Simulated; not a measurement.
# Al₂H₄ (singlet): wB97M-V, B2PLYP, RKS PBE0, RPA-PBE over a scan of the distance Al1–Al2, cc-pVTZ

Aim: run Al₂H₄ (singlet) with these functionals over a scan of the distance Al1–Al2, and hold them against the top wave-function level at the same points.

Program: an electronic-structure code, Gaussian basis. Level of theory: cc-pVTZ, all electrons in the functionals, frozen cores in the correlation of double hybrids and RPA. These are calculated values, not measurements.

The runs, in order: wB97M-V, B2PLYP, RKS PBE0, RPA-PBE, at 2.376 Å; 2.617 Å; 2.887 Å; 3.664 Å; 4.812 Å; 7.229 Å (not every functional at every point).

## 1. The system

The geometry derives from a PBE0/def2-TZVP stationary point (not a proven minimum). One bond is set to the value named and the two fragments are kept rigid.

6 atoms, charge 0, spin multiplicity 1.

Atoms are counted from 1 here; the program's logs count them from 0.

Bond lengths: Al1–Al2 2.617 Å, Al1–H3 1.595 Å, Al1–H4 1.595 Å, Al2–H5 1.595 Å, Al2–H6 1.595 Å. Angles: Al2–Al1–H3 121.9°, Al2–Al1–H4 121.9°, H3–Al1–H4 116.1°, Al1–Al2–H5 121.9°, Al1–Al2–H6 121.9°, H5–Al2–H6 116.1°.

No dispersion term is added; wB97M-V holds VV10 nonlocal correlation.

The geometry shown and the zero of energy belong to the point 2.617 Å. The yardstick, RCCSDT(Q), and other wave-function levels (R restricted, U unrestricted, valence and pair active spaces) come from earlier runs.

## 2. wB97M-V, 2.376 Å

Contents of in.yaml:

```yaml
crystal:
  periodic: [false, false, false]
  atoms:
    - {symbol: Al, position_ang: [0.000000, 0.000000, 1.188000]}
    - {symbol: Al, position_ang: [0.000000, 0.000000, -1.188000]}
    - {symbol: H, position_ang: [0.000000, 1.353331, 2.031815]}
    - {symbol: H, position_ang: [0.000000, -1.353331, 2.031815]}
    - {symbol: H, position_ang: [0.000000, 1.353331, -2.031815]}
    - {symbol: H, position_ang: [0.000000, -1.353331, -2.031815]}
basis:
  gaussian: {orbitals: cc-pVTZ}
hamiltonian: {xc: {name: wB97M-V}}
output: {forces: true, orbitals: {seedname: orbitals}}
```

The run is started by

```bash
$ dft run in.yaml --threads 2 --pin off --events-out ev --progress --plain --max-ram 16896MiB --backend cuda --devices 0, --max-vram 18GiB
```

What it wrote, cut to the lines that bear on the results:

```text
Functional definition: wB97M-V
  name "wB97M-V"
  cite "Mardirossian & Head-Gordon, J. Chem. Phys. 144, 214110 (2016) doi:10.1063/1.4952647"
  cite "Becke, J. Chem. Phys. 107, 8554 (1997) doi:10.1063/1.475007"
  cite "Vydrov & Van Voorhis, J. Chem. Phys. 133, 244103 (2010) doi:10.1063/1.3521275"
  # Of w^i u^j: cxij and so on, Table III.
[...]
  gx(w, u) = 1 - cx + cx01*u + cx10*w
  gss(w, u) = css00 + css04*u^4 + css10*w + css20*w^2 + css43*w^4*u^3
  gos(w, u) = cos00 + cos10*w + (cos20 + cos21*u)*w^2 + (cos60 + cos61*u)*w^6
[...]
      + integral(e_c_pw_mod_opposite_spin*gos(b97_w_opposite, b97_u_opposite)) + vv10(b, c)
786 factors; their error is unknown
210 factors; integrals over basis functions are off by at most 1.7e-5 eV
[...]
mean field -13256.45171357 eV, -487.1656149278 hartree, gradient 5.3e-5 eV, S^2 0.000000; 0 other end points of the search recorded, 0 dependent functions left out
[...]
reference -13256.45177250 eV, -487.1656170936 hartree; 15, 15 occupied and 109, 109 virtual orbitals, 786 factors
Total energy: -13256.45177250 eV, -487.1656170936 hartree
Atom 0 at     0.000000     0.000000     1.188000 Å, force     0.000000     0.000000     1.986577 eV/Å
Atom 1 at     0.000000     0.000000    -1.188000 Å, force    -0.000000     0.000000    -1.986577 eV/Å
Atom 2 at     0.000000     1.353331     2.031815 Å, force     0.000000    -0.087533    -0.009705 eV/Å
Atom 3 at     0.000000    -1.353331     2.031815 Å, force    -0.000000     0.087533    -0.009705 eV/Å
Atom 4 at     0.000000     1.353331    -2.031815 Å, force     0.000000    -0.087533     0.009705 eV/Å
Atom 5 at     0.000000    -1.353331    -2.031815 Å, force     0.000000     0.087533     0.009705 eV/Å
Dipole moment:    -0.000000    -0.000000    -0.000000 e Å
```

Wall time 3.6 s (1 × H100 (card shared with other runs) with 2 threads of AMD EPYC 7R13, shared host); peak host memory 0.85 GiB.

## 3. wB97M-V, 2.617 Å

Contents of in.yaml:

```yaml
crystal:
  periodic: [false, false, false]
  atoms:
    - {symbol: Al, position_ang: [0.000000, 0.000000, 1.308589]}
    - {symbol: Al, position_ang: [0.000000, 0.000000, -1.308589]}
    - {symbol: H, position_ang: [0.000000, 1.353331, 2.152404]}
    - {symbol: H, position_ang: [0.000000, -1.353331, 2.152404]}
    - {symbol: H, position_ang: [0.000000, 1.353331, -2.152404]}
    - {symbol: H, position_ang: [0.000000, -1.353331, -2.152404]}
basis:
  gaussian: {orbitals: cc-pVTZ}
hamiltonian: {xc: {name: wB97M-V}}
output: {orbitals: {seedname: orbitals}}
```

Same command.

What it wrote, cut to the lines that bear on the results:

```text
Functional definition: wB97M-V
  name "wB97M-V"
  cite "Mardirossian & Head-Gordon, J. Chem. Phys. 144, 214110 (2016) doi:10.1063/1.4952647"
  cite "Becke, J. Chem. Phys. 107, 8554 (1997) doi:10.1063/1.475007"
  cite "Vydrov & Van Voorhis, J. Chem. Phys. 133, 244103 (2010) doi:10.1063/1.3521275"
  # Of w^i u^j: cxij and so on, Table III.
[...]
  gx(w, u) = 1 - cx + cx01*u + cx10*w
  gss(w, u) = css00 + css04*u^4 + css10*w + css20*w^2 + css43*w^4*u^3
  gos(w, u) = cos00 + cos10*w + (cos20 + cos21*u)*w^2 + (cos60 + cos61*u)*w^6
[...]
      + integral(e_c_pw_mod_opposite_spin*gos(b97_w_opposite, b97_u_opposite)) + vv10(b, c)
786 factors; their error is unknown
210 factors; integrals over basis functions are off by at most 1.8e-5 eV
[...]
mean field -13256.64029856 eV, -487.1725452985 hartree, gradient 8.8e-6 eV, S^2 0.000000; 0 other end points of the search recorded, 0 dependent functions left out
reference -13256.64035816 eV, -487.1725474886 hartree; 15, 15 occupied and 109, 109 virtual orbitals, 786 factors
Total energy: -13256.64035816 eV, -487.1725474886 hartree
```

Run time: 2.9 s. Hardware: 1 × H100 (card shared with other runs) with 2 threads of AMD EPYC 7R13, shared host; peak host memory 0.85 GiB.

## 4. wB97M-V, 2.887 Å

Contents of in.yaml:

```yaml
crystal:
  periodic: [false, false, false]
  atoms:
    - {symbol: Al, position_ang: [0.000000, 0.000000, 1.443500]}
    - {symbol: Al, position_ang: [0.000000, 0.000000, -1.443500]}
    - {symbol: H, position_ang: [0.000000, 1.353331, 2.287315]}
    - {symbol: H, position_ang: [0.000000, -1.353331, 2.287315]}
    - {symbol: H, position_ang: [0.000000, 1.353331, -2.287315]}
    - {symbol: H, position_ang: [0.000000, -1.353331, -2.287315]}
basis:
  gaussian: {orbitals: cc-pVTZ}
hamiltonian: {xc: {name: wB97M-V}}
output: {forces: true, orbitals: {seedname: orbitals}}
```

Launched as before.

What it wrote, cut to the lines that bear on the results:

```text
Functional definition: wB97M-V
  name "wB97M-V"
  cite "Mardirossian & Head-Gordon, J. Chem. Phys. 144, 214110 (2016) doi:10.1063/1.4952647"
  cite "Becke, J. Chem. Phys. 107, 8554 (1997) doi:10.1063/1.475007"
  cite "Vydrov & Van Voorhis, J. Chem. Phys. 133, 244103 (2010) doi:10.1063/1.3521275"
  # Of w^i u^j: cxij and so on, Table III.
[...]
  gx(w, u) = 1 - cx + cx01*u + cx10*w
  gss(w, u) = css00 + css04*u^4 + css10*w + css20*w^2 + css43*w^4*u^3
  gos(w, u) = cos00 + cos10*w + (cos20 + cos21*u)*w^2 + (cos60 + cos61*u)*w^6
[...]
      + integral(e_c_pw_mod_opposite_spin*gos(b97_w_opposite, b97_u_opposite)) + vv10(b, c)
786 factors; their error is unknown
210 factors; integrals over basis functions are off by at most 1.9e-5 eV
[...]
mean field -13256.42881900 eV, -487.1647735682 hartree, gradient 5.5e-5 eV, S^2 0.000000; 0 other end points of the search recorded, 0 dependent functions left out
[...]
reference -13256.42887927 eV, -487.1647757829 hartree; 15, 15 occupied and 109, 109 virtual orbitals, 786 factors
Total energy: -13256.42887927 eV, -487.1647757829 hartree
Atom 0 at     0.000000     0.000000     1.443500 Å, force     0.000000    -0.000000    -1.050733 eV/Å
Atom 1 at     0.000000     0.000000    -1.443500 Å, force    -0.000000    -0.000000     1.050733 eV/Å
Atom 2 at     0.000000     1.353331     2.287315 Å, force    -0.000000    -0.095173    -0.101421 eV/Å
Atom 3 at     0.000000    -1.353331     2.287315 Å, force     0.000000     0.095173    -0.101421 eV/Å
Atom 4 at     0.000000     1.353331    -2.287315 Å, force     0.000000    -0.095173     0.101421 eV/Å
Atom 5 at     0.000000    -1.353331    -2.287315 Å, force    -0.000000     0.095173     0.101421 eV/Å
Dipole moment:     0.000000    -0.000000     0.000000 e Å
```

Run time: 3.2 s. Hardware: 1 × H100 (card shared with other runs) with 2 threads of AMD EPYC 7R13, shared host; peak host memory 0.85 GiB.

From 2.617 Å: +20.4 kJ/mol.

## 5. wB97M-V, 3.664 Å

Contents of in.yaml:

```yaml
crystal:
  periodic: [false, false, false]
  atoms:
    - {symbol: Al, position_ang: [0.000000, 0.000000, 1.832000]}
    - {symbol: Al, position_ang: [0.000000, 0.000000, -1.832000]}
    - {symbol: H, position_ang: [0.000000, 1.353331, 2.675815]}
    - {symbol: H, position_ang: [0.000000, -1.353331, 2.675815]}
    - {symbol: H, position_ang: [0.000000, 1.353331, -2.675815]}
    - {symbol: H, position_ang: [0.000000, -1.353331, -2.675815]}
basis:
  gaussian: {orbitals: cc-pVTZ}
magnetization: {spin_polarized: true, initial_magnetization: 0}
hamiltonian: {xc: {name: wB97M-V}}
output: {orbitals: {seedname: orbitals}}
```

Launched as before.

What it wrote, cut to the lines that bear on the results:

```text
Functional definition: wB97M-V
  name "wB97M-V"
  cite "Mardirossian & Head-Gordon, J. Chem. Phys. 144, 214110 (2016) doi:10.1063/1.4952647"
  cite "Becke, J. Chem. Phys. 107, 8554 (1997) doi:10.1063/1.475007"
  cite "Vydrov & Van Voorhis, J. Chem. Phys. 133, 244103 (2010) doi:10.1063/1.3521275"
  # Of w^i u^j: cxij and so on, Table III.
[...]
  gx(w, u) = 1 - cx + cx01*u + cx10*w
  gss(w, u) = css00 + css04*u^4 + css10*w + css20*w^2 + css43*w^4*u^3
  gos(w, u) = cos00 + cos10*w + (cos20 + cos21*u)*w^2 + (cos60 + cos61*u)*w^6
[...]
      + integral(e_c_pw_mod_opposite_spin*gos(b97_w_opposite, b97_u_opposite)) + vv10(b, c)
786 factors; their error is unknown
210 factors; integrals over basis functions are off by at most 3.5e-5 eV
[...]
mean field -13255.14560071 eV, -487.1176161657 hartree, gradient 4.8e-6 eV, S^2 0.000000; 1 other end points of the search recorded, 0 dependent functions left out
reference -13255.14566237 eV, -487.1176184317 hartree; 15, 15 occupied and 109, 109 virtual orbitals, 786 factors
Total energy: -13255.14566237 eV, -487.1176184317 hartree
```

It took 4 s on 1 × H100 (card shared with other runs) with 2 threads of AMD EPYC 7R13, shared host; peak host memory 0.95 GiB.

From the report: ⟨S²⟩ of the determinant 0.000 (pure singlet: 0.00).

From 2.617 Å: +144.2 kJ/mol.

## 6. wB97M-V, 4.812 Å

Contents of in.yaml:

```yaml
crystal:
  periodic: [false, false, false]
  atoms:
    - {symbol: Al, position_ang: [0.000000, 0.000000, 2.406000]}
    - {symbol: Al, position_ang: [0.000000, 0.000000, -2.406000]}
    - {symbol: H, position_ang: [0.000000, 1.353331, 3.249815]}
    - {symbol: H, position_ang: [0.000000, -1.353331, 3.249815]}
    - {symbol: H, position_ang: [0.000000, 1.353331, -3.249815]}
    - {symbol: H, position_ang: [0.000000, -1.353331, -3.249815]}
basis:
  gaussian: {orbitals: cc-pVTZ}
magnetization: {spin_polarized: true, initial_magnetization: 0}
hamiltonian: {xc: {name: wB97M-V}}
output: {orbitals: {seedname: orbitals}}
```

Launched as before.

What it wrote, cut to the lines that bear on the results:

```text
Functional definition: wB97M-V
  name "wB97M-V"
  cite "Mardirossian & Head-Gordon, J. Chem. Phys. 144, 214110 (2016) doi:10.1063/1.4952647"
  cite "Becke, J. Chem. Phys. 107, 8554 (1997) doi:10.1063/1.475007"
  cite "Vydrov & Van Voorhis, J. Chem. Phys. 133, 244103 (2010) doi:10.1063/1.3521275"
  # Of w^i u^j: cxij and so on, Table III.
[...]
  gx(w, u) = 1 - cx + cx01*u + cx10*w
  gss(w, u) = css00 + css04*u^4 + css10*w + css20*w^2 + css43*w^4*u^3
  gos(w, u) = cos00 + cos10*w + (cos20 + cos21*u)*w^2 + (cos60 + cos61*u)*w^6
[...]
      + integral(e_c_pw_mod_opposite_spin*gos(b97_w_opposite, b97_u_opposite)) + vv10(b, c)
786 factors; their error is unknown
210 factors; integrals over basis functions are off by at most 5.8e-5 eV
[...]
mean field -13254.04751699 eV, -487.0772623334 hartree, gradient 8.7e-6 eV, S^2 0.842171; 4 other end points of the search recorded, 0 dependent functions left out
reference -13254.04758171 eV, -487.0772647116 hartree; 15, 15 occupied and 109, 109 virtual orbitals, 786 factors
Total energy: -13254.04758171 eV, -487.0772647116 hartree
```

It took 5 s on 1 × H100 (card shared with other runs) with 2 threads of AMD EPYC 7R13, shared host; peak host memory 0.92 GiB.

From the report: ⟨S²⟩ of the determinant 0.842 (pure singlet: 0.00). The determinant of wB97M-V (⟨S²⟩ 0.84) is far from a pure spin state, so its energy mixes those of several spin states; that is harmless only where they are near-degenerate.

From 2.617 Å: +250.2 kJ/mol.

## 7. wB97M-V, 7.229 Å

Contents of in.yaml:

```yaml
crystal:
  periodic: [false, false, false]
  atoms:
    - {symbol: Al, position_ang: [0.000000, 0.000000, 3.614500]}
    - {symbol: Al, position_ang: [0.000000, 0.000000, -3.614500]}
    - {symbol: H, position_ang: [0.000000, 1.353331, 4.458315]}
    - {symbol: H, position_ang: [0.000000, -1.353331, 4.458315]}
    - {symbol: H, position_ang: [0.000000, 1.353331, -4.458315]}
    - {symbol: H, position_ang: [0.000000, -1.353331, -4.458315]}
basis:
  gaussian: {orbitals: cc-pVTZ}
magnetization: {spin_polarized: true, initial_magnetization: 0}
hamiltonian: {xc: {name: wB97M-V}}
output: {orbitals: {seedname: orbitals}}
```

Launched as before.

What it wrote, cut to the lines that bear on the results:

```text
Functional definition: wB97M-V
  name "wB97M-V"
  cite "Mardirossian & Head-Gordon, J. Chem. Phys. 144, 214110 (2016) doi:10.1063/1.4952647"
  cite "Becke, J. Chem. Phys. 107, 8554 (1997) doi:10.1063/1.475007"
  cite "Vydrov & Van Voorhis, J. Chem. Phys. 133, 244103 (2010) doi:10.1063/1.3521275"
  # Of w^i u^j: cxij and so on, Table III.
[...]
  gx(w, u) = 1 - cx + cx01*u + cx10*w
  gss(w, u) = css00 + css04*u^4 + css10*w + css20*w^2 + css43*w^4*u^3
  gos(w, u) = cos00 + cos10*w + (cos20 + cos21*u)*w^2 + (cos60 + cos61*u)*w^6
[...]
      + integral(e_c_pw_mod_opposite_spin*gos(b97_w_opposite, b97_u_opposite)) + vv10(b, c)
786 factors; their error is unknown
210 factors; integrals over basis functions are off by at most 7.9e-5 eV
[...]
mean field -13253.90992399 eV, -487.0722058837 hartree, gradient 8.7e-6 eV, S^2 1.001290; 4 other end points of the search recorded, 0 dependent functions left out
reference -13253.90999476 eV, -487.0722084845 hartree; 15, 15 occupied and 109, 109 virtual orbitals, 786 factors
Total energy: -13253.90999476 eV, -487.0722084845 hartree
```

It took 3.7 s on 1 × H100 (card shared with other runs) with 2 threads of AMD EPYC 7R13, shared host; peak host memory 0.92 GiB.

From the report: ⟨S²⟩ of the determinant 1.001 (pure singlet: 0.00). The determinant of wB97M-V (⟨S²⟩ 1.00) is far from a pure spin state, so its energy mixes those of several spin states; that is harmless only where they are near-degenerate.

From 2.617 Å: +263.4 kJ/mol.

## 8. B2PLYP, 2.376 Å

Contents of in.yaml:

```yaml
crystal:
  periodic: [false, false, false]
  atoms:
    - {symbol: Al, position_ang: [0.000000, 0.000000, 1.188000]}
    - {symbol: Al, position_ang: [0.000000, 0.000000, -1.188000]}
    - {symbol: H, position_ang: [0.000000, 1.353331, 2.031815]}
    - {symbol: H, position_ang: [0.000000, -1.353331, 2.031815]}
    - {symbol: H, position_ang: [0.000000, 1.353331, -2.031815]}
    - {symbol: H, position_ang: [0.000000, -1.353331, -2.031815]}
basis:
  gaussian: {orbitals: cc-pVTZ}
hamiltonian: {xc: {name: B2PLYP}}
correlation: {electrons: outside_noble_gas}
```

Launched as before.

What it wrote, cut to the lines that bear on the results:

```text
Functional definition: B2PLYP
  name "B2PLYP"
  cite "Grimme, J. Chem. Phys. 124, 034108 (2006) doi:10.1063/1.2148954"
  cite "Becke, Phys. Rev. A 38, 3098 (1988) doi:10.1103/PhysRevA.38.3098"
  cite "Lee, Yang & Parr, Phys. Rev. B 37, 785 (1988) doi:10.1103/PhysRevB.37.785"
[...]
738 factors; integrals over basis functions are off by at most 7.6e-4 eV
[...]
mean field -13249.79171695 eV, -486.9208645666 hartree, gradient 2.5e-6 eV, S^2 0.000000; 0 other end points of the search recorded, 0 dependent functions left out
10 core orbitals not correlated: weight in the atoms' cores, before any rotation towards them, 1.000 or more for the frozen orbitals, at most 0.000 for the correlated occupied ones
reference -13249.79189921 eV, -486.9208712644 hartree; 5, 5 occupied and 109, 109 virtual orbitals, 738 factors
second order -5.55681071 eV of doubles, -0.00000000 eV of singles
Total energy: -13251.29223810 eV, -486.9760077017 hartree
```

It took 2 s on 1 × H100 (card shared with other runs) with 2 threads of AMD EPYC 7R13, shared host; peak host memory 0.8 GiB.

## 9. B2PLYP, 2.617 Å

Contents of in.yaml:

```yaml
crystal:
  periodic: [false, false, false]
  atoms:
    - {symbol: Al, position_ang: [0.000000, 0.000000, 1.308589]}
    - {symbol: Al, position_ang: [0.000000, 0.000000, -1.308589]}
    - {symbol: H, position_ang: [0.000000, 1.353331, 2.152404]}
    - {symbol: H, position_ang: [0.000000, -1.353331, 2.152404]}
    - {symbol: H, position_ang: [0.000000, 1.353331, -2.152404]}
    - {symbol: H, position_ang: [0.000000, -1.353331, -2.152404]}
basis:
  gaussian: {orbitals: cc-pVTZ}
hamiltonian: {xc: {name: B2PLYP}}
correlation: {electrons: outside_noble_gas}
```

The command is unchanged.

What it wrote, cut to the lines that bear on the results:

```text
Functional definition: B2PLYP
  name "B2PLYP"
  cite "Grimme, J. Chem. Phys. 124, 034108 (2006) doi:10.1063/1.2148954"
  cite "Becke, Phys. Rev. A 38, 3098 (1988) doi:10.1103/PhysRevA.38.3098"
  cite "Lee, Yang & Parr, Phys. Rev. B 37, 785 (1988) doi:10.1103/PhysRevB.37.785"
[...]
740 factors; integrals over basis functions are off by at most 1.2e-3 eV
[...]
mean field -13250.04065303 eV, -486.9300127988 hartree, gradient 3.1e-6 eV, S^2 0.000000; 0 other end points of the search recorded, 0 dependent functions left out
10 core orbitals not correlated: weight in the atoms' cores, before any rotation towards them, 1.000 or more for the frozen orbitals, at most 0.000 for the correlated occupied ones
reference -13250.04083740 eV, -486.9300195743 hartree; 5, 5 occupied and 109, 109 virtual orbitals, 740 factors
second order -5.50971610 eV of doubles, -0.00000000 eV of singles
Total energy: -13251.52846075 eV, -486.9846887240 hartree
```

Wall time 2.1 s (1 × H100 (card shared with other runs) with 2 threads of AMD EPYC 7R13, shared host); peak host memory 0.8 GiB.

## 10. B2PLYP, 2.887 Å

Contents of in.yaml:

```yaml
crystal:
  periodic: [false, false, false]
  atoms:
    - {symbol: Al, position_ang: [0.000000, 0.000000, 1.443500]}
    - {symbol: Al, position_ang: [0.000000, 0.000000, -1.443500]}
    - {symbol: H, position_ang: [0.000000, 1.353331, 2.287315]}
    - {symbol: H, position_ang: [0.000000, -1.353331, 2.287315]}
    - {symbol: H, position_ang: [0.000000, 1.353331, -2.287315]}
    - {symbol: H, position_ang: [0.000000, -1.353331, -2.287315]}
basis:
  gaussian: {orbitals: cc-pVTZ}
hamiltonian: {xc: {name: B2PLYP}}
correlation: {electrons: outside_noble_gas}
```

Same command.

What it wrote, cut to the lines that bear on the results:

```text
Functional definition: B2PLYP
  name "B2PLYP"
  cite "Grimme, J. Chem. Phys. 124, 034108 (2006) doi:10.1063/1.2148954"
  cite "Becke, Phys. Rev. A 38, 3098 (1988) doi:10.1103/PhysRevA.38.3098"
  cite "Lee, Yang & Parr, Phys. Rev. B 37, 785 (1988) doi:10.1103/PhysRevB.37.785"
[...]
741 factors; integrals over basis functions are off by at most 7.7e-4 eV
[...]
mean field -13249.86887815 eV, -486.9237001883 hartree, gradient 3.4e-6 eV, S^2 0.000000; 0 other end points of the search recorded, 0 dependent functions left out
10 core orbitals not correlated: weight in the atoms' cores, before any rotation towards them, 1.000 or more for the frozen orbitals, at most 0.000 for the correlated occupied ones
reference -13249.86906515 eV, -486.9237070606 hartree; 5, 5 occupied and 109, 109 virtual orbitals, 741 factors
second order -5.49463515 eV of doubles, -0.00000000 eV of singles
Total energy: -13251.35261664 eV, -486.9782265723 hartree
```

Run time: 2.1 s. Hardware: 1 × H100 (card shared with other runs) with 2 threads of AMD EPYC 7R13, shared host; peak host memory 0.81 GiB.

From 2.617 Å: +17.0 kJ/mol.

## 11. B2PLYP, 3.664 Å

Contents of in.yaml:

```yaml
crystal:
  periodic: [false, false, false]
  atoms:
    - {symbol: Al, position_ang: [0.000000, 0.000000, 1.832000]}
    - {symbol: Al, position_ang: [0.000000, 0.000000, -1.832000]}
    - {symbol: H, position_ang: [0.000000, 1.353331, 2.675815]}
    - {symbol: H, position_ang: [0.000000, -1.353331, 2.675815]}
    - {symbol: H, position_ang: [0.000000, 1.353331, -2.675815]}
    - {symbol: H, position_ang: [0.000000, -1.353331, -2.675815]}
basis:
  gaussian: {orbitals: cc-pVTZ}
magnetization: {spin_polarized: true, initial_magnetization: 0}
hamiltonian: {xc: {name: B2PLYP}}
correlation: {electrons: outside_noble_gas}
```

The command is unchanged.

What it wrote, cut to the lines that bear on the results:

```text
Functional definition: B2PLYP
  name "B2PLYP"
  cite "Grimme, J. Chem. Phys. 124, 034108 (2006) doi:10.1063/1.2148954"
  cite "Becke, Phys. Rev. A 38, 3098 (1988) doi:10.1103/PhysRevA.38.3098"
  cite "Lee, Yang & Parr, Phys. Rev. B 37, 785 (1988) doi:10.1103/PhysRevB.37.785"
[...]
736 factors; integrals over basis functions are off by at most 9.9e-4 eV
[...]
mean field -13248.61810385 eV, -486.8777350804 hartree, gradient 3.4e-6 eV, S^2 0.000000; 4 other end points of the search recorded, 0 dependent functions left out
10 core orbitals not correlated: weight in the atoms' cores, before any rotation towards them, 1.000 or more for the frozen orbitals, at most 0.000 for the correlated occupied ones
reference -13248.61829767 eV, -486.8777422032 hartree; 5, 5 occupied and 109, 109 virtual orbitals, 736 factors
second order -5.62236561 eV of doubles, -0.00000000 eV of singles
Total energy: -13250.13633638 eV, -486.9335290970 hartree
```

Wall time 2 s (1 × H100 (card shared with other runs) with 2 threads of AMD EPYC 7R13, shared host); peak host memory 0.82 GiB.

From the report: ⟨S²⟩ of the determinant 0.000 (pure singlet: 0.00).

From 2.617 Å: +134.3 kJ/mol.

[end of part 1 of 2]
